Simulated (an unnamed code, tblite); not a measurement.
Band gap of chalcopyrite ZnSiP2: levels of theory against measurement

Reference value: 2.1 eV (measured, temperature not stated, not corrected to a static lattice, single crystal, optical, sources range from 2.07 to 2.30; as tabulated in Martinez et al. (2015), arXiv:1506.05371).

```tsv
level (code)	value (eV)	cell (Å³/atom)
GFN2-xTB (tblite)	[?]	20.17
LDA (unnamed code)	1.13 (direct)	19.01
BLYP (unnamed code)	[?]	20.27
PBE (unnamed code)	[?]	19.34
PBEsol (unnamed code)	1.13 (direct)	19.01
RPBE (unnamed code)	1.49 (direct)	19.83
PBEsol-D3(BJ) (unnamed code)	1.10 (direct)	18.21
rVV10 (unnamed code)	1.39 (direct)	19.53
r²SCAN (unnamed code)	1.56 (direct)	18.92
r²SCAN+rVV10 (unnamed code)	1.49 (direct)	18.77
HSE06 (unnamed code)	2.01 (direct)	19.09
```

Question: What belongs in the gaps?

Answer: 
- GFN2-xTB (tblite), value (eV): 2.25
- BLYP (unnamed code), value (eV): 1.63
- PBE (unnamed code), value (eV): 1.36 (direct)

Differences against the reference: GFN2-xTB +0.15 eV, LDA -0.97 eV, BLYP -0.47 eV, PBE -0.74 eV, PBEsol -0.97 eV, RPBE -0.61 eV, PBEsol-D3(BJ) -1.00 eV, rVV10 -0.71 eV, r²SCAN -0.54 eV, r²SCAN+rVV10 -0.61 eV, HSE06 -0.09 eV.

Leaving aside GFN2-xTB, whose gap is read only at the k points of its supercells: The best agreement in this table is that of HSE06 (-0.09 eV). Farthest off: LDA (-0.97 eV), PBEsol (-0.97 eV), PBEsol-D3(BJ) (-1.00 eV). Of these only HSE06 lands within 0.3 eV.

Semilocal Kohn–Sham gaps run low as a rule, and all computed values are for a static lattice, while measured ones hold electron–phonon shifts unless said otherwise.  GFN2-xTB: the gap is read on the k mesh or supercell of the run alone and can be too large. GFN2-xTB: the method was fitted mainly to molecules. Values are at the level's own relaxed cell; LDA at the measured cell (atoms relaxed with PBEsol); PBEsol at the measured cell (atoms relaxed with PBEsol). Cutoffs and k meshes differ between the levels. The unnamed code's density-functional and Hartree–Fock values are scalar-relativistic unless marked +SOC, with PAW data made under PBE.

Differences are worked out from the printed values.
